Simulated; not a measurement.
CeO2 (fluorite, Fm-3m) is relaxed with the unnamed program at the LDA level (PAW). What lattice parameters of the conventional cell result?

a = 5.359 Å.

Is it a metal or does it have a gap at this level?

A gap of 2.02 eV, indirect.

Measured, for comparison: a (Å) 5.391 [0 K or low temperature; 0 K; as given in arXiv:2411.06536] against 5.359. The calculation is for a static lattice.

The cell was relaxed with LDA under the symmetry of its start; phonons on a q-mesh show no instability. No spin polarisation was allowed. The 4f shell is in the valence. No Hubbard U is applied. Spin–orbit coupling is left out wherever it is not named.

Potentials: the later of the program's two PAW sets.
